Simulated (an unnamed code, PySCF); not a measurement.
Species: CS₂, charge 0, singlet. CS2 (SMILES S=C=S).
B3LYP-D3(BJ)/def2-TZVP minimum from the unnamed code:
```xyz
3

S      0.0000     0.0000    -1.5527
C      0.0000     0.0000     0.0000
S      0.0000     0.0000     1.5527
```
Charge 0, spin multiplicity 1.

Property: enthalpy of formation at 298 K (by atomisation, with ideal-gas terms from PySCF's Hessian at B3LYP-D3(BJ)/def2-TZVP and the atoms' measured values of the G2/97 table; no spin-orbit terms), in kcal/mol. Radicals and triplets start from unrestricted determinants; spin-orbit coupling is neglected. CBS(X,Y): correlation extrapolated as X^-3, Hartree-Fock from the larger set (Q,5: extrapolated as (X+1)exp(-9√X)). A bracket is a step between two methods taken in the basis named. The functionals are non-relativistic, so their misses hold any scalar relativity. '+ core + X2C': CCSD(T) terms for core correlation (cc-pwCVTZ, 1s frozen past Ne) and scalar relativity (cc-pVTZ-DK).

Measured: 28.0 kcal/mol, 117.2 kJ/mol (G2/97 table in ASE (Curtiss et al.)); atomic spin-orbit terms, which the calculations lack, would raise the computed values.

Task: What does PBE/def2-TZVPD (unnamed code) give here, and how do the other levels compare?

Result: PBE gives 4.2 kcal/mol, 23.8 kcal/mol below it. Errors of the others: r2SCAN/def2-TZVPD (unnamed code) -10.9; B3LYP/def2-TZVPD (unnamed code) 0.9; PBE0/def2-TZVPD (unnamed code) -6.2; wB97M-V/def2-TZVPD (unnamed code) -3.1; CCSD(T)/CBS(cc-pV(Q+d)Z,cc-pV(5+d)Z) + core + X2C (unnamed code) -2.1; CCSD(T)/CBS(cc-pV(Q+d)Z,cc-pV(5+d)Z) + [CCSDT(Q) - CCSD(T)]/cc-pV(T+d)Z + core + X2C (unnamed code) -2.9 kcal/mol. Nearer than PBE: r2SCAN/def2-TZVPD, B3LYP/def2-TZVPD, PBE0/def2-TZVPD, wB97M-V/def2-TZVPD, CCSD(T)/CBS(cc-pV(Q+d)Z,cc-pV(5+d)Z) + core + X2C, CCSD(T)/CBS(cc-pV(Q+d)Z,cc-pV(5+d)Z) + [CCSDT(Q) - CCSD(T)]/cc-pV(T+d)Z + core + X2C. The highest level lies 2.9 kcal/mol below the tabulated value. The neglected atomic spin-orbit terms account for part of this; the atoms' tabulated enthalpies, which enter every row alike, may add to it.
